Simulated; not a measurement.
Te (trigonal Se type): measured values beside static-lattice DFT from the program (plane waves, PAW), each functional on its own relaxed cell.

Basis and source of the measured values:
- V: static lattice; 0 K; as given in K. Lejaeghere, V. Van Speybroeck, G. Van Oost et al., Critical reviews in solid state and materials sciences (2013), arXiv:1204.2733
- B₀, C11, C12, C13, C33, C44: temperature not stated; as given in Seho Yi, Zhili Zhu, Xiaolin Cai et al., Inorganic Chemistry (2018), arXiv:1712.00894
- gap: compiled measured gap; kind and temperature not stated; temperature not stated; as given in Manish Kothakonda, Aaron D. Kaplan, Eric B. Isaacs et al., ACS Materials Au (2022), arXiv:2208.02841

| quantity | measured | LDA | PBE | PBE+D3(BJ) | PBEsol | r²SCAN | r²SCAN+D4 |
|---|---|---|---|---|---|---|---|
| V (Å³/atom) | 33.30 | 31.32 | 35.17 | 32.10 | 32.05 | 36.45 | 34.90 |
| B₀ (GPa) | 19.0 | 36.6 | 17.2 | 32.6 | 32.0 | 12.6 | 17.2 |
| gap (eV) | 0.33 | 0.00 | 0.21 | 0.00 | 0.00 | 0.55 | 0.41 |
| C11 (GPa) | 33.0 | – | 28.0 | – | – | 19.9 | 27.5 |
| C12 (GPa) | 8.0 | – | 6.7 | – | – | 5.3 | 6.8 |
| C13 (GPa) | 26.0 | – | 19.2 | – | – | 16.4 | 20.3 |
| C33 (GPa) | 72.0 | – | 62.4 | – | – | 59.3 | 67.2 |
| C44 (GPa) | 31.0 | – | 28.6 | – | – | 23.0 | 29.2 |
| gap with spin–orbit coupling (eV) | 0.33 | – | – | – | – | – | 0.22 |

Errors where the measurement is reduced to the static lattice: V: LDA -6.0 %, PBE 5.6 %, PBE+D3(BJ) -3.6 %, PBEsol -3.8 %, r²SCAN 9.5 %, r²SCAN+D4 4.8 %.

Where the basis is not the static lattice, differences also hold thermal and zero-point effects, which the calculations leave out.

Weakly bound layers, chains or molecules computed without a dispersion correction, so cells and soft constants are ill determined: Te, trigonal Se type with LDA; Te, trigonal Se type with PBE; Te, trigonal Se type with PBEsol; Te, trigonal Se type with r²SCAN. All cells were relaxed under the symmetry of their starts (and spin orders); stability against distortions was not tested throughout. Scalar-relativistic: spin–orbit coupling is off unless named, which matters more the heavier the elements.

Potentials: the later of the program's two PAW sets.

The program is a plane-wave DFT code.
